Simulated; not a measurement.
# AlCCl (triplet): correlated methods under varied settings at a displaced geometry (v2)

What do other methods and options give for AlCCl (triplet) at this geometry, and how long do they take?

Method: the settings change from run to run; program: unnamed code, Gaussian basis.

20 further runs of the same task are left out: 8 that didn't finish, 12 set aside as unsound or not needed.

## 1. The system

The geometry is a PBE0/def2-TZVP stationary point (not a proven minimum) with its atoms shifted at random (size 0.100 Å).

3 atoms, charge 0, spin multiplicity 3.

Atoms are counted from 1 here; the program's logs count them from 0.

Bond lengths: Al1–C2 1.941 Å, C2–Cl3 1.656 Å. Angles: Al1–C2–Cl3 172.4°.

As a file:

```xyz
3

Al    0.0844    0.0052    1.8402
C    -0.0805    0.0136   -0.0933
Cl   -0.0039   -0.0188   -1.7469
```

## 2. HF/cc-pVDZ

The input, in.yaml:

```yaml
crystal:
  periodic: [false, false, false]
  atoms:
    - {symbol: Al, position_ang: [0.084376, 0.005225, 1.840215]}
    - {symbol: C, position_ang: [-0.080498, 0.013599, -0.093313]}
    - {symbol: Cl, position_ang: [-0.003878, -0.018825, -1.746902]}
basis:
  gaussian: {orbitals: cc-pVDZ}
magnetization: {spin_polarized: false, initial_magnetization: 2}
hamiltonian: {xc: hf}
output: {forces: true, orbitals: {seedname: orbitals}}
```

Command:

```
> dft run in.yaml --threads 1 --pin off --events-out ev --progress --plain --max-ram 2393MiB
```

What it wrote:

```text
Functional definition: HF
  name "HF"
  cite "Fock, Z. Phys. 61, 126 (1930) doi:10.1007/BF01340294"
  parent pbe
  exchange = exact_x
  correlation = 0
511 factors; integrals over basis functions are off by at most 1.5e-3 eV
mean field evaluation 1: about -20113.3151 eV, gradient 9.7e0 eV
mean field evaluation 2: about -20113.3184 eV, gradient 9.7e0 eV
mean field evaluation 4: about -20114.3283 eV, gradient 2.1e0 eV
mean field evaluation 8: about -20114.3791 eV, gradient 1.1e-1 eV
mean field evaluation 16: about -20030.2420 eV, gradient 1.7e2 eV
mean field evaluation 32: about -20111.8787 eV, gradient 1.8e0 eV
mean field -20114.37941451 eV, -739.1898094673 hartree, gradient 2.7e-5 eV, S^2 2.000000; 0 other end points of the search recorded, 0 dependent functions left out
the calculation of the forces begins
reference -20114.37941451 eV, -739.1898094673 hartree; 19, 17 occupied and 31, 33 virtual orbitals, 511 factors
Total energy: -20114.37941451 eV, -739.1898094673 hartree
Atom 0 at     0.084376     0.005225     1.840215 Å, force     0.007146     0.002756     0.362769 eV/Å
Atom 1 at    -0.080498     0.013599    -0.093313 Å, force    -0.027254     0.012465     0.671519 eV/Å
Atom 2 at    -0.003878    -0.018825    -1.746902 Å, force     0.020108    -0.015221    -1.034288 eV/Å
Dipole moment:     0.015863    -0.002091     0.071038 e Å
```

Wall time 0.84 s (1 thread of Arm Neoverse V1, shared host).

## 3. CCSD(T) on ROHF/cc-pVDZ

Changes to in.yaml since step 2:

```diff
@@ -9,3 +9,3 @@
 magnetization: {spin_polarized: false, initial_magnetization: 2}
-hamiltonian: {xc: hf}
-output: {forces: true, orbitals: {seedname: orbitals}}
+correlation: {method: ccsd_t, electrons: outside_noble_gas}
+accuracy: high
```

Same command.

What it wrote:

```text
Functional definition: HF
  name "HF"
  cite "Fock, Z. Phys. 61, 126 (1930) doi:10.1007/BF01340294"
  parent pbe
  exchange = exact_x
  correlation = 0
1015 factors; integrals over basis functions are off by at most 3.7e-9 eV
mean field evaluation 1: about -20113.3137 eV, gradient 9.7e0 eV
mean field evaluation 2: about -20113.3183 eV, gradient 9.7e0 eV
mean field evaluation 4: about -20114.3284 eV, gradient 2.1e0 eV
mean field evaluation 8: about -20114.3792 eV, gradient 1.1e-1 eV
mean field evaluation 16: about -20114.1524 eV, gradient 4.7e0 eV
mean field evaluation 32: about -20111.5528 eV, gradient 6.5e0 eV
mean field evaluation 64: about -20111.6954 eV, gradient 5.4e0 eV
mean field evaluation 96: about -20111.8905 eV, gradient 2.4e-4 eV
mean field evaluation 128: about -20106.6314 eV, gradient 2.0e-1 eV
mean field evaluation 160: about -20110.0287 eV, gradient 2.8e-2 eV
mean field evaluation 192: about -20111.9175 eV, gradient 2.0e-2 eV
mean field evaluation 224: about -20114.3795 eV, gradient 2.5e-4 eV
mean field evaluation 256: about -20110.0424 eV, gradient 1.6e-1 eV
mean field evaluation 288: about -20109.3755 eV, gradient 8.4e-2 eV
mean field evaluation 320: about -20110.0955 eV, gradient 3.5e-4 eV
mean field -20114.37948898 eV, -739.1898122040 hartree, gradient 2.9e-8 eV, S^2 2.000000; 7 other end points of the search recorded, 0 dependent functions left out
mean field evaluation 352: about -20114.6293 eV, gradient 2.1e-4 eV
mean field evaluation 384: about -20114.6157 eV, gradient 2.1e-1 eV
determinant -20114.37948898 eV, -739.1898122040 hartree, with singles and doubles -20122.82512500 eV, -739.5001836031 hartree
determinant -20111.91748105 eV, -739.0993350815 hartree, with singles and doubles -20120.87369810 eV, -739.4284699871 hartree
determinant -20111.89052311 eV, -739.0983443952 hartree, with singles and doubles -20120.86254577 eV, -739.4280601467 hartree
11 core orbitals not correlated: weight in the atoms' cores, before any rotation towards them, 1.000 or more for the frozen orbitals, at most 0.000 for the correlated occupied ones
reference -20114.37948898 eV, -739.1898122040 hartree; 8, 6 occupied and 31, 33 virtual orbitals, 1015 factors
second order -7.31066151 eV of doubles, -0.12817759 eV of singles
cycle   1  -8.44554552 eV  change    9.0e-5 eV  update   1.7e-3
cycle   2  -8.44621994 eV  change   -6.7e-4 eV  update   1.3e-3
cycle   3  -8.44603614 eV  change    1.8e-4 eV  update   8.7e-4
cycle   4  -8.44617542 eV  change   -1.4e-4 eV  update   4.8e-4
cycle   5  -8.44661112 eV  change   -4.4e-4 eV  update   2.3e-4
cycle   6  -8.44671712 eV  change   -1.1e-4 eV  update   1.1e-4
cycle   7  -8.44657990 eV  change    1.4e-4 eV  update   4.8e-5
cycle   8  -8.44650679 eV  change    7.3e-5 eV  update   1.8e-5
cycle   9  -8.44650757 eV  change   -7.8e-7 eV  update   5.3e-6
cycle  10  -8.44651015 eV  change   -2.6e-6 eV  update   3.0e-6
cycle  11  -8.44651213 eV  change   -2.0e-6 eV  update   1.7e-6
cycle  12  -8.44651191 eV  change    2.3e-7 eV  update   8.4e-7
cycle  13  -8.44651168 eV  change    2.3e-7 eV  update   2.5e-7
cycle  14  -8.44651163 eV  change    5.3e-8 eV  update   1.3e-7
cycle  15  -8.44651170 eV  change   -6.8e-8 eV  update   7.0e-8
cycle  16  -8.44651170 eV  change   -9.6e-9 eV  update   4.4e-8
cycle  17  -8.44651171 eV  change   -1.8e-9 eV  update   2.9e-8
cycle  18  -8.44651168 eV  change    2.4e-8 eV  update   9.6e-8
cycle  19  -8.44651166 eV  change    2.6e-8 eV  update   3.7e-8
cycle  20  -8.44651165 eV  change    6.6e-9 eV  update   1.4e-8
cycle  21  -8.44651164 eV  change    9.9e-9 eV  update   6.5e-9
cycle  22  -8.44651164 eV  change   9.6e-10 eV  update   3.5e-9
cycle  23  -8.44651164 eV  change  -2.9e-10 eV  update   2.4e-9
cycle  24  -8.44651164 eV  change  -4.5e-10 eV  update   1.4e-9
perturbative correction -0.26425437 eV, -0.0097111689 hartree
Total energy: -20123.09025499 eV, -739.5099269504 hartree
```

It took 9.5 s on 1 thread of Arm Neoverse V1, shared host.

From the report: correlation -8.7108 eV; T1 0.030; largest double amplitude 0.09.

## 4. CCSD on ROHF/def2-mTZVP

Changes to in.yaml since step 3:

```diff
@@ -7,5 +7,5 @@
 basis:
-  gaussian: {orbitals: cc-pVDZ}
+  gaussian: {orbitals: def2-mTZVP}
 magnetization: {spin_polarized: false, initial_magnetization: 2}
-correlation: {method: ccsd_t, electrons: outside_noble_gas}
-accuracy: high
+correlation: {method: ccsd, electrons: outside_noble_gas}
+scf: {lower_state_search: off}
```

The command is unchanged.

What it wrote:

```text
Functional definition: HF
  name "HF"
  cite "Fock, Z. Phys. 61, 126 (1930) doi:10.1007/BF01340294"
  parent pbe
  exchange = exact_x
  correlation = 0
these checks for a lower state are left out or cut short: stability, starts, cluster_reference, orbital_swaps, neighbouring_geometries, increment
554 factors; integrals over basis functions are off by at most 1.1e-3 eV
mean field evaluation 1: about -20113.3811 eV, gradient 1.1e1 eV
mean field evaluation 2: about -20113.4415 eV, gradient 1.1e1 eV
mean field evaluation 4: about -20114.5660 eV, gradient 3.4e0 eV
mean field evaluation 8: about -20114.6559 eV, gradient 3.9e-1 eV
mean field evaluation 16: about -20114.6574 eV, gradient 1.1e-6 eV
mean field -20114.65741627 eV, -739.2000258436 hartree, gradient 1.1e-6 eV, S^2 2.000000; 0 other end points of the search recorded, 0 dependent functions left out
11 core orbitals not correlated: weight in the atoms' cores, before any rotation towards them, 1.000 or more for the frozen orbitals, at most 0.000 for the correlated occupied ones
reference -20114.65741627 eV, -739.2000258436 hartree; 8, 6 occupied and 44, 46 virtual orbitals, 554 factors
second order -7.41490328 eV of doubles, -0.13454242 eV of singles
cycle   1  -8.10226892 eV  change   -5.5e-1 eV  update   9.3e-2
cycle   2  -8.41693565 eV  change   -3.1e-1 eV  update   3.6e-2
cycle   3  -8.48814767 eV  change   -7.1e-2 eV  update   2.0e-2
cycle   4  -8.48180244 eV  change    6.3e-3 eV  update   7.3e-3
cycle   5  -8.48340456 eV  change   -1.6e-3 eV  update   3.5e-3
cycle   6  -8.48416859 eV  change   -7.6e-4 eV  update   1.7e-3
cycle   7  -8.48440115 eV  change   -2.3e-4 eV  update   9.7e-4
cycle   8  -8.48454090 eV  change   -1.4e-4 eV  update   6.6e-4
cycle   9  -8.48461855 eV  change   -7.8e-5 eV  update   3.8e-4
cycle  10  -8.48452302 eV  change    9.6e-5 eV  update   1.2e-4
cycle  11  -8.48454751 eV  change   -2.4e-5 eV  update   4.7e-5
cycle  12  -8.48454564 eV  change    1.9e-6 eV  update   2.5e-5
cycle  13  -8.48456222 eV  change   -1.7e-5 eV  update   1.2e-5
Total energy: -20123.14197849 eV, -739.5118277540 hartree
Checks for a lower state left out: stability, starts, cluster_reference, orbital_swaps, neighbouring_geometries, increment
```

Wall time 1.5 s (1 thread of Arm Neoverse V1, shared host).

From the report: correlation -8.4846 eV; T1 0.030; largest double amplitude 0.09.

## 5. CISD/def2-SVPD

Changes to in.yaml since step 4:

```diff
@@ -7,5 +7,5 @@
 basis:
-  gaussian: {orbitals: def2-mTZVP}
+  gaussian: {orbitals: def2-SVPD}
 magnetization: {spin_polarized: false, initial_magnetization: 2}
-correlation: {method: ccsd, electrons: outside_noble_gas}
-scf: {lower_state_search: off}
+correlation: {active_space: {ras: {orbitals: [6, 2, 52], electrons: 14, max_holes: 2, max_particles: 2}, fixed_orbitals: true}}
+output: {forces: true}
```

Same command.

What it wrote:

```text
Functional definition: HF
  name "HF"
  cite "Fock, Z. Phys. 61, 126 (1930) doi:10.1007/BF01340294"
  parent pbe
  exchange = exact_x
  correlation = 0
661 factors; integrals over basis functions are off by at most 8.8e-4 eV
mean field evaluation 1: about -20106.2886 eV, gradient 1.0e1 eV
mean field evaluation 2: about -20106.3312 eV, gradient 1.0e1 eV
mean field evaluation 4: about -20107.3838 eV, gradient 2.1e0 eV
mean field evaluation 8: about -20107.4290 eV, gradient 3.9e-1 eV
mean field evaluation 16: about -20107.4304 eV, gradient 2.4e-6 eV
mean field evaluation 32: about -20106.2616 eV, gradient 5.7e0 eV
mean field evaluation 64: about -20104.9516 eV, gradient 3.7e0 eV
mean field -20107.43040096 eV, -738.9344379293 hartree, gradient 2.4e-6 eV, S^2 2.000000; 6 other end points of the search recorded, 0 dependent functions left out
reference -20107.43040096 eV, -738.9344379293 hartree; 19, 17 occupied and 52, 54 virtual orbitals, 661 factors
state -20115.26124322 eV, -739.2222160745 hartree
the calculation of the forces begins
Total energy: -20115.26124322 eV, -739.2222160745 hartree
Atom 0 at     0.084376     0.005225     1.840215 Å, force    -0.008796     0.004560     0.264772 eV/Å
Atom 1 at    -0.080498     0.013599    -0.093313 Å, force     0.019397    -0.000195     0.298146 eV/Å
Atom 2 at    -0.003878    -0.018825    -1.746902 Å, force    -0.010601    -0.004365    -0.562918 eV/Å
Dipole moment:     0.016268    -0.002779     0.016150 e Å
```

It took 41 s on 1 thread of Arm Neoverse V1, shared host; peak memory 0.5 GiB.

From the report: 422,954 determinants.

## 6. CCSDTQ on UHF/STO-3G

The input, in.yaml:

```yaml
crystal:
  periodic: [false, false, false]
  atoms:
    - {symbol: Al, position_ang: [0.084376, 0.005225, 1.840215]}
    - {symbol: C, position_ang: [-0.080498, 0.013599, -0.093313]}
    - {symbol: Cl, position_ang: [-0.003878, -0.018825, -1.746902]}
basis:
  gaussian: {orbitals: STO-3G}
magnetization: {spin_polarized: true, initial_magnetization: 2}
correlation: {method: ccsdtq, electrons: outside_noble_gas}
```

Same command.

What it wrote:

```text
Functional definition: HF
  name "HF"
  cite "Fock, Z. Phys. 61, 126 (1930) doi:10.1007/BF01340294"
  parent pbe
  exchange = exact_x
  correlation = 0
388 factors; integrals over basis functions are off by at most 3.3e-8 eV
mean field evaluation 1: about -19886.8371 eV, gradient 7.7e0 eV
mean field evaluation 2: about -19886.8955 eV, gradient 7.7e0 eV
mean field evaluation 4: about -19887.9767 eV, gradient 1.4e0 eV
mean field evaluation 8: about -19888.0230 eV, gradient 9.6e-3 eV
mean field evaluation 16: about -19887.9717 eV, gradient 3.9e-1 eV
mean field evaluation 32: about -19887.9820 eV, gradient 6.1e-1 eV
mean field -19888.02303926 eV, -730.8713661065 hartree, gradient 1.4e-6 eV, S^2 2.046953; 4 other end points of the search recorded, 0 dependent functions left out
11 core orbitals not correlated: weight in the atoms' cores, before any rotation towards them, 1.000 or more for the frozen orbitals, at most 0.000 for the correlated occupied ones
reference -19888.02303926 eV, -730.8713661065 hartree; 8, 6 occupied and 4, 6 virtual orbitals, 388 factors
second order -1.24778432 eV of doubles, -0.00000000 eV of singles
cycle   1  -1.58486729 eV  change   -3.4e-1 eV  update   7.5e-2
cycle   2  -1.87424648 eV  change   -2.9e-1 eV  update   3.6e-2
cycle   3  -1.92785219 eV  change   -5.4e-2 eV  update   1.7e-2
cycle   4  -1.94615681 eV  change   -1.8e-2 eV  update   7.9e-3
cycle   5  -1.95233854 eV  change   -6.2e-3 eV  update   3.6e-3
cycle   6  -1.95437758 eV  change   -2.0e-3 eV  update   2.2e-3
cycle   7  -1.95411726 eV  change    2.6e-4 eV  update   1.4e-3
cycle   8  -1.95383619 eV  change    2.8e-4 eV  update   1.2e-3
cycle   9  -1.95419273 eV  change   -3.6e-4 eV  update   1.1e-3
cycle  10  -1.95426170 eV  change   -6.9e-5 eV  update   1.5e-3
cycle  11  -1.95438608 eV  change   -1.2e-4 eV  update   1.3e-3
cycle  12  -1.95432797 eV  change    5.8e-5 eV  update   1.3e-3
cycle  13  -1.95427713 eV  change    5.1e-5 eV  update   1.3e-3
cycle  14  -1.95427144 eV  change    5.7e-6 eV  update   7.8e-4
cycle  15  -1.95427492 eV  change   -3.5e-6 eV  update   6.2e-4
cycle  16  -1.95429834 eV  change   -2.3e-5 eV  update   2.2e-4
cycle  17  -1.95431558 eV  change   -1.7e-5 eV  update   8.4e-5
cycle  18  -1.95432028 eV  change   -4.7e-6 eV  update   3.1e-5
cycle  19  -1.95432247 eV  change   -2.2e-6 eV  update   1.9e-5
cycle  20  -1.95432234 eV  change    1.3e-7 eV  update   1.3e-5
cycle  21  -1.95432190 eV  change    4.3e-7 eV  update   8.5e-6
cycle  22  -1.95432156 eV  change    3.5e-7 eV  update   2.5e-6
cycle  23  -1.95432156 eV  change   -3.7e-9 eV  update   2.3e-6
cycle  24  -1.95432157 eV  change   -1.1e-8 eV  update   2.2e-6
cycle  25  -1.95432153 eV  change    4.0e-8 eV  update   1.2e-6
Total energy: -19889.97736079 eV, -730.9431860981 hartree
```

Run time: 51 s. Hardware: 1 thread of Arm Neoverse V1, shared host; peak memory 0.63 GiB.

From the report: ⟨S²⟩ of the determinant 2.047 (pure triplet: 2.00); correlation -1.9543 eV; T1 0.017; largest double amplitude 0.09.

## 7. All runs side by side

Where basis and cores are those of an earlier UCCSDT(Q)/cc-pVDZ run (-20123.1500 eV), and the state is the same kind, the miss against it is given.

| level | correlated | functions | energy (eV) | from UCCSDT(Q) (meV) | time |
| --- | --- | --- | --- | --- | --- |
| HF/cc-pVDZ |  | 50 | -20114.3794 | 8770.6 | 0.84 s |
| CCSD(T) on ROHF/cc-pVDZ | outside noble gas | 50 | -20123.0903 | 59.7 | 9.5 s |
| CCSD on ROHF/def2-mTZVP | outside noble gas | 63 | -20123.1420 |  | 1.5 s |
| CISD/def2-SVPD | outside noble gas | 71 | -20115.2612 |  | 41 s |
| CCSDTQ on UHF/STO-3G | outside noble gas | 23 | -19889.9774 |  | 51 s |

## 8. What came out

| quantity | value |
| --- | --- |
| runs | 5 |
| quickest | HF/cc-pVDZ, 0.84 s |
| slowest | CCSDTQ on UHF/STO-3G, 51 s |

Total energies in different bases, with other cores or another treatment of relativity can't be set against each other. CCSDTQ on UHF/STO-3G took 61 times as long as HF/cc-pVDZ; the jobs differ in more than the method. Hartree-Fock, CASSCF and CASCI lack dynamic correlation by design.
